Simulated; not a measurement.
## ZnSiP₂: computed property card

ZnSiP$_{2}$:
```cif
data_P8Si4Zn4
_chemical_formula_sum 'Zn4 Si4 P8'
_space_group_name_H-M_alt 'I-42d'
_space_group_IT_number 122
_space_group_name_Hall 'I -4 2bw'
_cell_length_a 5.35308
_cell_length_b 5.35308
_cell_length_c 10.44568
_cell_angle_alpha 90.000
_cell_angle_beta 90.000
_cell_angle_gamma 90.000
loop_
_atom_site_label
_atom_site_type_symbol
_atom_site_symmetry_multiplicity
_atom_site_Wyckoff_symbol
_atom_site_fract_x
_atom_site_fract_y
_atom_site_fract_z
_atom_site_occupancy
Zn1 Zn 4 a 0.00000 0.00000 0.00000 1
Si1 Si 4 b 0.00000 0.00000 0.50000 1
P1 P 8 d 0.25000 0.23546 0.37500 1
```
(The calculation used a cell of 8 atoms; values per cell refer to that cell.)

Space group I-42d (No. 122), chalcopyrite; conventional cell a = b = 5.3531 Å, c = 10.4457 Å, α = β = γ = 90.00°.

Method: DFT-PBEsol with PAW potentials. Structure relaxed to zero pressure with the same functional. Other levels are named where they apply.

### Cell and energy

Volume per atom: 18.71 Å³
Density: 3.45 g/cm³
Formation energy from the elements (no fitted shifts): -0.32 eV/atom

### Electronic structure

- Band gap = 1.16 eV (direct)
- Valence-band maximum = at Γ
- Conduction-band minimum = at Γ
- Electron effective mass = 0.25, 0.25, 1.4 mₑ (principal values)
- Hole effective mass = 0.16, 0.37, 0.37 mₑ (principal values)
- HSE06 gap on the PBEsol cell = 1.95 eV

### Mechanics

* **Bulk modulus (Birch–Murnaghan fit)**: 925 kbar
* **Pressure derivative B′**: 4.4

Measured values beside these (the calculation is for a static lattice, so differences also hold thermal and zero-point effects unless the basis says static lattice):

| quantity | measured | PBEsol | basis and source |
|---|---|---|---|
| gap (eV) | 2.10 | 1.16; HSE06 1.95 | single crystal, optical; temperature not stated; as given in Aaron D. Martinez, Emily L. Warren, Prashun Gorai et al., Energy & Environmental Science (2015), arXiv:1506.05371 |
| a (Å) | 5.399 | 5.353 | room temperature; 293 K; as given in Aaron D. Martinez, Emily L. Warren, Prashun Gorai et al., Energy & Environmental Science (2015), arXiv:1506.05371 |
| c (Å) | 10.450 | 10.446 | room temperature; 293 K; as given in Aaron D. Martinez, Emily L. Warren, Prashun Gorai et al., Energy & Environmental Science (2015), arXiv:1506.05371 |

The cell was relaxed with PBEsol under the symmetry of its start. The references are the lowest solids computed at this level, not always the standard phases.

Potentials: the later of the program's two PAW sets.
